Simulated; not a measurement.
**BSiH3 (triplet): correlated methods under varied settings at distance B1–H4 along a hydrogen transfer = 1.194 Å**

What do other methods and options give for BSiH3 (triplet) at this geometry, and how long do they take?

Program: an electronic-structure code, Gaussian basis. Level of theory: the settings change from run to run. These are calculated values, not measurements.

11 further runs of the same task are left out: 3 for a known fault of the program, 7 that didn't finish, 1 set aside as unsound or not needed.

### Step 1. The system

The geometry derives from fragments relaxed apart (PBE0/def2-TZVP) and kept rigid, so it is no stationary point. A hydrogen atom is moved between rigid fragments.

5 atoms, charge 0, spin multiplicity 3.

Atoms are counted from 1 here; the program's logs count them from 0.

Bond lengths: B1–H2 1.193 Å, B1–H3 1.193 Å, B1–H4 1.193 Å. Angles: H2–B1–H3 120.0°, H2–B1–H4 120.0°, H3–B1–H4 120.0°.

### Step 2. CASSCF(6,4)/6-31G

File in.yaml:

```yaml
crystal:
  periodic: [false, false, false]
  atoms:
    - {symbol: B, position_ang: [-2.293319, 0.000000, 0.000000]}
    - {symbol: H, position_ang: [-2.890052, 1.033571, 0.000000]}
    - {symbol: H, position_ang: [-2.890052, -1.033571, 0.000000]}
    - {symbol: H, position_ang: [-1.099854, 0.000000, 0.000000]}
    - {symbol: Si, position_ang: [1.129681, 0.000000, 0.000000]}
basis:
  gaussian: {orbitals: 6-31G}
magnetization: {spin_polarized: false, initial_magnetization: 2}
correlation: {active_space: {window: {electrons: 6, orbitals: 4}}}
output: {forces: true}
```

Launch:

```console
$ dft run in.yaml --threads 1 --pin off --events-out ev --progress --plain --max-ram 2393MiB
```

Standard output:

```text
Functional definition: HF
  name "HF"
  cite "Fock, Z. Phys. 61, 126 (1930) doi:10.1007/BF01340294"
  parent pbe
  exchange = exact_x
  correlation = 0
362 factors; integrals over basis functions are off by at most 2.6e-4 eV
mean field evaluation 1: about -8575.7383 eV, gradient 1.0e1 eV
mean field evaluation 2: about -8575.7329 eV, gradient 1.0e1 eV
mean field evaluation 4: about -8577.1206 eV, gradient 1.0e0 eV
mean field evaluation 8: about -8577.1301 eV, gradient 6.4e-4 eV
mean field evaluation 16: about -8576.5411 eV, gradient 6.7e-5 eV
mean field evaluation 32: about -8576.5652 eV, gradient 4.0e-1 eV
mean field evaluation 64: about -8576.5421 eV, gradient 2.5e-4 eV
mean field -8577.13006858 eV, -315.2037162329 hartree, gradient 1.8e-6 eV, S^2 2.000000; 13 other end points of the search recorded, 0 dependent functions left out
reference -8577.13006858 eV, -315.2037162329 hartree; 12, 10 occupied and 16, 18 virtual orbitals, 362 factors
state -8577.13090598 eV, -315.2037470068 hartree
the calculation of the forces begins
Total energy: -8577.13090598 eV, -315.2037470068 hartree
Atom 0 at    -2.293319     0.000000     0.000000 Å, force    -0.510973     0.000000     0.000000 eV/Å
Atom 1 at    -2.890052     1.033571     0.000000 Å, force     0.246380    -0.185485    -0.000000 eV/Å
Atom 2 at    -2.890052    -1.033571     0.000000 Å, force     0.246380     0.185485     0.000000 eV/Å
Atom 3 at    -1.099854     0.000000     0.000000 Å, force    -0.243567    -0.000000     0.000000 eV/Å
Atom 4 at     1.129681     0.000000     0.000000 Å, force     0.261779     0.000000    -0.000000 eV/Å
Dipole moment:    -0.230521     0.000000     0.000000 e Å
```

Run time: 1.9 s. Hardware: 1 thread of Arm Neoverse V1, shared host.

From the report: 16 determinants; active occupations 2.00, 2.00, 1.00, 1.00.

### Step 3. MP2 on UHF/cc-pVDZ

Edit in.yaml of step 2 so:

```diff
@@ -9,5 +9,5 @@
 basis:
-  gaussian: {orbitals: 6-31G}
-magnetization: {spin_polarized: false, initial_magnetization: 2}
-correlation: {active_space: {window: {electrons: 6, orbitals: 4}}}
+  gaussian: {orbitals: cc-pVDZ, point_charges: [{charge: 1.00, position_ang: [4.962, 0.944, 0.869]}]}
+magnetization: {spin_polarized: true, initial_magnetization: 2}
+correlation: {method: mp2, electrons: outside_noble_gas}
 output: {forces: true}
```

Same command.

Standard output:

```text
Functional definition: HF
  name "HF"
  cite "Fock, Z. Phys. 61, 126 (1930) doi:10.1007/BF01340294"
  parent pbe
  exchange = exact_x
  correlation = 0
444 factors; integrals over basis functions are off by at most 1.2e-3 eV
mean field evaluation 1: about -8576.8653 eV, gradient 8.7e0 eV
mean field evaluation 2: about -8576.8849 eV, gradient 8.7e0 eV
mean field evaluation 4: about -8578.1661 eV, gradient 6.2e-1 eV
mean field evaluation 8: about -8578.1790 eV, gradient 1.6e-1 eV
mean field evaluation 16: about -8578.1845 eV, gradient 2.3e-6 eV
mean field evaluation 32: about -8577.8454 eV, gradient 3.2e0 eV
mean field evaluation 64: about -8578.1642 eV, gradient 5.8e-1 eV
mean field -8578.18446830 eV, -315.2424647076 hartree, gradient 2.3e-6 eV, S^2 2.023991; 8 other end points of the search recorded, 0 dependent functions left out
6 core orbitals not correlated: weight in the atoms' cores, before any rotation towards them, 1.000 or more for the frozen orbitals, at most 0.000 for the correlated occupied ones
reference -8578.18446830 eV, -315.2424647076 hartree; 6, 4 occupied and 35, 37 virtual orbitals, 444 factors
second order -3.82139275 eV of doubles, -0.00000000 eV of singles
the calculation of the forces begins
Total energy: -8582.00586105 eV, -315.3828983010 hartree
Atom 0 at    -2.293319     0.000000     0.000000 Å, force    -0.817282     0.055914     0.020359 eV/Å
Atom 1 at    -2.890052     1.033571     0.000000 Å, force     0.071714     0.233156    -0.003824 eV/Å
Atom 2 at    -2.890052    -1.033571     0.000000 Å, force     0.109881    -0.232375    -0.007178 eV/Å
Atom 3 at    -1.099854     0.000000     0.000000 Å, force     0.741713     0.027271     0.071402 eV/Å
Atom 4 at     1.129681     0.000000     0.000000 Å, force    -0.002393    -0.114770    -0.105443 eV/Å
Dipole moment:    -0.514324    -0.056289    -0.047050 e Å
```

Wall time 0.99 s (1 thread of Arm Neoverse V1, shared host).

From the report: ⟨S²⟩ of the determinant 2.024 (pure triplet: 2.00).

### Step 4. MP2 on UHF/cc-pVDZ

Edit in.yaml of step 3 so:

```diff
@@ -9,5 +9,6 @@
 basis:
-  gaussian: {orbitals: cc-pVDZ, point_charges: [{charge: 1.00, position_ang: [4.962, 0.944, 0.869]}]}
+  gaussian: {orbitals: cc-pVDZ}
 magnetization: {spin_polarized: true, initial_magnetization: 2}
-correlation: {method: mp2, electrons: outside_noble_gas}
-output: {forces: true}
+hamiltonian: {pseudopotentials: {relativity: scalar}}
+correlation: {method: mp2, electrons: all}
+scf: {lower_state_search: off}
```

Launched as before.

Standard output:

```text
Functional definition: HF
  name "HF"
  cite "Fock, Z. Phys. 61, 126 (1930) doi:10.1007/BF01340294"
  parent pbe
  exchange = exact_x
  correlation = 0
these checks for a lower state are left out or cut short: stability, starts, cluster_reference, orbital_swaps, neighbouring_geometries, increment
444 factors; integrals over basis functions are off by at most 1.2e-3 eV
mean field evaluation 1: about -8589.5128 eV, gradient 1.2e1 eV
mean field evaluation 2: about -8589.5398 eV, gradient 1.2e1 eV
mean field evaluation 4: about -8592.5517 eV, gradient 3.6e0 eV
mean field evaluation 8: about -8593.0464 eV, gradient 9.3e-2 eV
mean field -8593.04682003 eV, -315.7886460596 hartree, gradient 2.6e-6 eV, S^2 2.017267; 0 other end points of the search recorded, 0 dependent functions left out
reference -8593.04682003 eV, -315.7886460596 hartree; 12, 10 occupied and 35, 37 virtual orbitals, 444 factors
second order -4.03460803 eV of doubles, -0.00000000 eV of singles
Total energy: -8597.08142806 eV, -315.9369151701 hartree
Relativity: scalar
Checks for a lower state left out: stability, starts, cluster_reference, orbital_swaps, neighbouring_geometries, increment
```

Wall time 0.27 s (1 thread of Arm Neoverse V1, shared host).

From the report: ⟨S²⟩ of the determinant 2.017 (pure triplet: 2.00).

### Step 5. CCSD(T) on UHF/cc-pVDZ

Edit in.yaml of step 4 so:

```diff
@@ -11,4 +11,3 @@
 magnetization: {spin_polarized: true, initial_magnetization: 2}
-hamiltonian: {pseudopotentials: {relativity: scalar}}
-correlation: {method: mp2, electrons: all}
-scf: {lower_state_search: off}
+hamiltonian: {pseudopotentials: {relativity: none}}
+correlation: {method: ccsd_t, electrons: outside_noble_gas}
```

The command is unchanged.

Standard output:

```text
Functional definition: HF
  name "HF"
  cite "Fock, Z. Phys. 61, 126 (1930) doi:10.1007/BF01340294"
  parent pbe
  exchange = exact_x
  correlation = 0
444 factors; integrals over basis functions are off by at most 1.2e-3 eV
mean field evaluation 1: about -8574.5807 eV, gradient 1.2e1 eV
mean field evaluation 2: about -8574.6077 eV, gradient 1.1e1 eV
mean field evaluation 4: about -8577.6064 eV, gradient 3.5e0 eV
mean field evaluation 8: about -8578.0936 eV, gradient 9.3e-2 eV
mean field evaluation 16: about -8576.8585 eV, gradient 7.3e0 eV
mean field evaluation 32: about -8577.5269 eV, gradient 4.5e-6 eV
mean field evaluation 64: about -8578.0940 eV, gradient 7.1e-2 eV
mean field evaluation 96: about -8577.9855 eV, gradient 9.5e-1 eV
mean field evaluation 128: about -8576.9488 eV, gradient 6.0e0 eV
mean field evaluation 160: about -8574.5960 eV, gradient 2.3e-1 eV
mean field evaluation 192: about -8577.4971 eV, gradient 2.8e-3 eV
mean field evaluation 224: about -8577.5268 eV, gradient 6.8e-2 eV
mean field evaluation 256: about -8578.0853 eV, gradient 5.4e-1 eV
mean field evaluation 288: about -8574.5997 eV, gradient 2.8e-1 eV
mean field evaluation 320: about -8578.0941 eV, gradient 9.5e-4 eV
mean field evaluation 352: about -8574.2625 eV, gradient 3.8e0 eV
mean field -8578.09410991 eV, -315.2391440981 hartree, gradient 2.9e-6 eV, S^2 2.017593; 14 other end points of the search recorded, 0 dependent functions left out
determinant -8578.09410991 eV, -315.2391440981 hartree, with singles and doubles -8583.08309670 eV, -315.4224859809 hartree
determinant -8577.52686285 eV, -315.2182981532 hartree, with singles and doubles -8582.57091239 eV, -315.4036635548 hartree
determinant -8577.49712303 eV, -315.2172052349 hartree, with singles and doubles -8582.54027631 eV, -315.4025376996 hartree
determinant -8574.59772167 eV, -315.1106542003 hartree, with singles and doubles -8579.92846456 eV, -315.3065553883 hartree
determinant -8578.09410991 eV, -315.2391440981 hartree, with singles and doubles -8583.08285172 eV, -315.4224769783 hartree
determinant -8577.52686285 eV, -315.2182981532 hartree, with singles and doubles -8582.57059470 eV, -315.4036518800 hartree
determinant -8577.49712303 eV, -315.2172052349 hartree, with singles and doubles -8582.54008922 eV, -315.4025308241 hartree
6 core orbitals not correlated: weight in the atoms' cores, before any rotation towards them, 1.000 or more for the frozen orbitals, at most 0.000 for the correlated occupied ones
reference -8578.09410991 eV, -315.2391440981 hartree; 6, 4 occupied and 35, 37 virtual orbitals, 444 factors
second order -3.83523708 eV of doubles, -0.00000000 eV of singles
cycle   1  -4.98873607 eV  change    5.7e-6 eV  update   4.7e-6
perturbative correction -0.08574014 eV, -0.0031508919 hartree
Total energy: -8583.16858611 eV, -315.4256276589 hartree
```

Run time: 5.5 s. Hardware: 1 thread of Arm Neoverse V1, shared host.

From the report: ⟨S²⟩ of the determinant 2.018 (pure triplet: 2.00); correlation -5.0745 eV; T1 0.013; largest double amplitude 0.08.

### Step 6. CASCI(4,4)/6-31G

Edit in.yaml of step 5 so:

```diff
@@ -9,5 +9,6 @@
 basis:
-  gaussian: {orbitals: cc-pVDZ}
-magnetization: {spin_polarized: true, initial_magnetization: 2}
-hamiltonian: {pseudopotentials: {relativity: none}}
-correlation: {method: ccsd_t, electrons: outside_noble_gas}
+  gaussian: {orbitals: 6-31G}
+magnetization: {spin_polarized: false, initial_magnetization: 2}
+correlation: {active_space: {window: {electrons: 4, orbitals: 4}, fixed_orbitals: true}}
+accuracy: high
+scf: {lower_state_search: full}
```

Launched as before.

Standard output:

```text
Functional definition: HF
  name "HF"
  cite "Fock, Z. Phys. 61, 126 (1930) doi:10.1007/BF01340294"
  parent pbe
  exchange = exact_x
  correlation = 0
630 factors; integrals over basis functions are off by at most 3.3e-9 eV
mean field evaluation 1: about -8575.7380 eV, gradient 1.0e1 eV
mean field evaluation 2: about -8575.7328 eV, gradient 1.0e1 eV
mean field evaluation 4: about -8577.1209 eV, gradient 1.0e0 eV
mean field evaluation 8: about -8577.1301 eV, gradient 7.4e-4 eV
mean field evaluation 16: about -8576.5411 eV, gradient 1.5e-2 eV
mean field evaluation 32: about -8576.5918 eV, gradient 3.8e-1 eV
mean field evaluation 64: about -8577.0792 eV, gradient 5.6e-1 eV
mean field evaluation 96: about -8542.7675 eV, gradient 2.8e1 eV
mean field evaluation 128: about -8576.4584 eV, gradient 3.7e0 eV
mean field evaluation 160: about -8576.5411 eV, gradient 9.9e-3 eV
mean field evaluation 192: about -8576.5120 eV, gradient 4.0e-4 eV
mean field -8577.13008580 eV, -315.2037168654 hartree, gradient 3.1e-8 eV, S^2 2.000000; 19 other end points of the search recorded, 0 dependent functions left out
reference -8577.13008580 eV, -315.2037168654 hartree; 12, 10 occupied and 16, 18 virtual orbitals, 630 factors
state -8577.20338931 eV, -315.2064107200 hartree
Total energy: -8577.20338931 eV, -315.2064107200 hartree
```

Run time: 0.75 s. Hardware: 1 thread of Arm Neoverse V1, shared host.

From the report: 10 determinants; active occupations 1.99, 1.00, 1.00, 0.01.

[end of part 1 of 2]
